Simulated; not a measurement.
CH$_{3}$NOS, singlet: at the start structure of a reaction step.

in.yaml

```yaml
crystal:
  periodic: [false, false, false]
  atoms:
    - {symbol: H, position_ang: [-0.914292, -1.565874, 0.713947]}
    - {symbol: N, position_ang: [-0.385366, -0.714567, 0.787850]}
    - {symbol: C, position_ang: [-0.063463, -0.067692, -0.354174]}
    - {symbol: S, position_ang: [0.875138, 1.436420, -0.038340]}
    - {symbol: O, position_ang: [-0.360570, -0.439776, -1.458165]}
    - {symbol: H, position_ang: [-0.121879, -0.370597, 1.692529]}
    - {symbol: H, position_ang: [0.970434, 1.721989, -1.343649]}
basis:
  gaussian: {orbitals: def2-SVP}
hamiltonian: {xc: pbe, dispersion: d4}
```

Launched with

```bash
dft run in.yaml --threads 2 --pin off --events-out ev --progress --plain --max-ram 4352MiB
```

What the program printed:

```
Functional definition: PBE
  name "PBE"
  cite "Perdew, Burke & Ernzerhof, Phys. Rev. Lett. 77, 3865 (1996) doi:10.1103/PhysRevLett.77.3865"
  parent pbe
  parameter kappa = 0.804
  parameter beta = 0.06672455060314922
  exchange = pbe_x(kappa = kappa, mu = beta*pi^2/3)
  correlation = pbe_c(beta = beta)
852 factors; their error is unknown
mean field evaluation 1: about -15433.8880 eV, gradient 6.5e1 eV
mean field evaluation 2: about -15378.9153 eV, gradient 1.6e2 eV
mean field evaluation 4: about -15441.8324 eV, gradient 1.3e1 eV
mean field evaluation 8: about -15442.1991 eV, gradient 1.2e-1 eV
mean field evaluation 16: about -15442.1540 eV, gradient 3.1e-4 eV
mean field -15442.15396855 eV, -567.4886912764 hartree, gradient 2.4e-5 eV, S^2 0.000000; 0 other end points of the search recorded, 0 dependent functions left out
reference -15442.15399275 eV, -567.4886921658 hartree; 20, 20 occupied and 55, 55 virtual orbitals, 852 factors
Total energy: -15442.28311645 eV, -567.4934373741 hartree
```

The lines “mean field evaluation” count trial sets of orbitals through the whole run, from several starts and some on an approximate energy, so they need not fall steadily or lie above the final value.

The run took about 0.75 s on 2 CPU threads of an Arm Neoverse V1 (shared host).
